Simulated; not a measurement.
# AlH3− (doublet): inputs that go wrong at a displaced geometry (v1)

3 inputs are run for AlH3− (doublet) as typed; the log has to tell whether the result can be used and what must change.

Computed with an electronic-structure code, Gaussian basis. Level: the settings change from run to run.

20 further runs of the same task are left out: 3 for a known fault of the program, 5 that didn't finish, 12 set aside as unsound or not needed.

**1. The geometry**

The geometry is a PBE0/def2-TZVPD stationary point (not a proven minimum) with its atoms shifted at random (size 0.040 Å).

4 atoms, charge -1, spin multiplicity 2.

Atoms are counted from 1 here; the program's logs count them from 0.

Bond lengths: Al1–H2 1.636 Å, Al1–H3 1.638 Å, Al1–H4 1.676 Å. Angles: H2–Al1–H3 110.6°, H2–Al1–H4 112.4°, H3–Al1–H4 113.2°.

**2. Input 1**

in.yaml reads:

```yaml
crystal:
  periodic: [false, false, false]
  atoms:
    - {symbol: Al, position_ang: [0.000403, -0.000363, -0.047946]}
    - {symbol: H, position_ang: [1.558643, -0.003648, 0.448999]}
    - {symbol: H, position_ang: [-0.743468, 1.389048, 0.399266]}
    - {symbol: H, position_ang: [-0.825963, -1.375685, 0.435212]}
basis:
  gaussian: {orbitals: aug-cc-pVDZ}
total_charge: -1
correlation: {method: fic_mrcisd_q, electrons: valence, active_space: {window: {electrons: 3, orbitals: 3}}}
scf: {lower_state_search: full}
magnetization: {spin_polarized: true, initial_magnetization: 1}
```

On the command line:

```sh
$ dft run in.yaml --threads 1 --pin off --events-out ev --progress --plain --max-ram 2393MiB
```

Log:

```text
Error: invalid value for `correlation.active_space`: it starts from restricted Hartree–Fock orbitals; set hamiltonian.xc: hf without magnetization.spin_polarized
```

Run time: 0.03 s. Hardware: 1 thread of Arm Neoverse V1, shared host.

**Diagnosis.** The run was refused. An active space is asked on unrestricted orbitals. Cure: drop spin_polarized: true.

**3. Input 2**

in.yaml reads:

```yaml
crystal:
  periodic: [false, false, false]
  atoms:
    - {symbol: Al, position_ang: [0.000403, -0.000363, -0.047946]}
    - {symbol: H, position_ang: [1.558643, -0.003648, 0.448999]}
    - {symbol: H, position_ang: [-0.743468, 1.389048, 0.399266]}
    - {symbol: H, position_ang: [-0.825963, -1.375685, 0.435212]}
basis:
  gaussian: {orbitals: "6-31++G**"}
total_charge: -1
magnetization: {spin_polarized: false, initial_magnetization: 1}
correlation: {active_space: {window: {electrons: 2, orbitals: 1}}}
```

Same command.

Log:

```text
Functional definition: HF
  name "HF"
  cite "Fock, Z. Phys. 61, 126 (1930) doi:10.1007/BF01340294"
  parent pbe
  exchange = exact_x
  correlation = 0
352 factors; integrals over basis functions are off by at most 1.3e-3 eV
mean field evaluation 1: about -6628.1513 eV, gradient 9.7e0 eV
mean field evaluation 2: about -6628.1638 eV, gradient 9.7e0 eV
mean field evaluation 4: about -6629.0599 eV, gradient 6.9e-1 eV
mean field evaluation 8: about -6629.0675 eV, gradient 1.4e-1 eV
mean field evaluation 16: about -6629.0679 eV, gradient 2.7e-6 eV
mean field -6629.06794059 eV, -243.6137534730 hartree, gradient 2.7e-6 eV, S^2 0.750000; 0 other end points of the search recorded, 0 dependent functions left out
reference -6629.06794059 eV, -243.6137534730 hartree; 9, 8 occupied and 32, 33 virtual orbitals, 352 factors
Error: 2 electrons in 1 orbitals form no window around the highest filled level of the reference
```

Wall time 0.18 s (1 thread of Arm Neoverse V1, shared host).

**Diagnosis.** The run stopped with an error. The active window can't be built from these electrons and orbitals. Cure: choose counts that fit the spin, the electrons and the basis.

**4. Input 3**

in.yaml reads:

```yaml
crystal:
  periodic: [false, false, false]
  atoms:
    - {symbol: Al, position_ang: [0.000403, -0.000363, -0.047946]}
    - {symbol: H, position_ang: [1.558643, -0.003648, 0.448999]}
    - {symbol: H, position_ang: [-0.743468, 1.389048, 0.399266]}
    - {symbol: H, position_ang: [-0.825963, -1.375685, 0.435212]}
basis:
  gaussian: {orbitals: def2-mTZVP}
total_charge: -1
magnetization: {spin_polarized: false, initial_magnetization: 1}
correlation: {method: fic_mrcisd_q, electrons: valence}
output: {forces: true}
```

Same command.

Log:

```text
Error: this correlation method needs an active space: name one as the reference
```

Run time: 0.03 s. Hardware: 1 thread of Arm Neoverse V1, shared host.

What is wrong: The run was refused. This method needs an active space and has none. Cure: add an active_space block.

**5. How the runs ended**

| input | level | ended | cause | time |
| --- | --- | --- | --- | --- |
| 1 | MRCISD+Q(3,3)/aug-cc-pVDZ | refused | an active space is asked on unrestricted orbitals | 0.03 s |
| 2 | CASSCF(2,1)/6-31++G** | stopped by an error | the active window can't be built from these electrons and orbitals | 0.18 s |
| 3 | 'fic_mrcisd_q'/def2-mTZVP | refused | this method needs an active space and has none | 0.03 s |

2 refused, 1 stopped by an error.
